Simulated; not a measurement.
# CdTe (P6_422)

All numbers below come from DFT r2SCAN, scalar-relativistic, plane waves, PAW.

Settings: cutoff 500 eV, Γ-centred mesh 12×12×4 on the computed 6-atom cell, Gaussian smearing of 0.02 eV; no spin polarisation.

The structure is relaxed at this level of theory with its symmetry kept. This form isn't the usual stable structure of the compound.

```
Cd Te
1.0
     4.56112    0.00000    0.00000
    -2.28056    3.95004    0.00000
     0.00000    0.00000   10.47012
Cd Te
3 3
Direct
  0.00000 0.49995 0.66667
  0.50005 0.50005 0.00000
  0.49995 0.00000 0.33333
  0.00000 0.49997 0.16667
  0.50003 0.50003 0.50000
  0.49997 0.00000 0.83333
```

Problem. Formation energy from the elements' standard states (uncorrected)?

Solution. -0.472 eV/atom.

Problem. Generalised Kohn–Sham band gap?

Solution. 0.60 eV, indirect from A to Γ.

Problem. Löwdin character of the top 1 eV of the valence band?

Solution. Te 5p 91 %, unprojected 4 %.

Problem. Löwdin character of the lowest 1 eV of the conduction band?

Solution. Cd 5s 54 %, Te 5p 26 %, Te 5s 12 %, unprojected 8 %.

Problem. Electron masses at the edge by Cartesian direction of the standard setting (m_e; degenerate bands sorted by energy; no spin-orbit coupling)?

Solution. x: 0.079; y: 0.079; z: 0.056.

Problem. Hole masses at the edge by Cartesian direction of the standard setting (m_e; degenerate bands sorted by energy; no spin-orbit coupling)?

Solution. x: 0.28; y: 0.28; z: 0.50.

Problem. Bader charges (e)?

Solution. Cd (3 in the cell) 0.63, Te (3 in the cell) -0.63.

Spin-orbit coupling is left out, which matters for the bands of heavy elements.

Cost: 4 of the runs behind this (inputs of 2 to 6 atoms) took 20 s to 1.7 min of wall time each, on one thread of Intel Xeon 6975P-C (Granite Rapids), where recorded. Launch command of the longest: `dft run input.yaml --threads 1 --pin off --max-ram 2560MiB --backend cpu --events-out ev --progress --plain --runs-dir out`. Some hosts were shared, so the times are rough. The program was a development build.
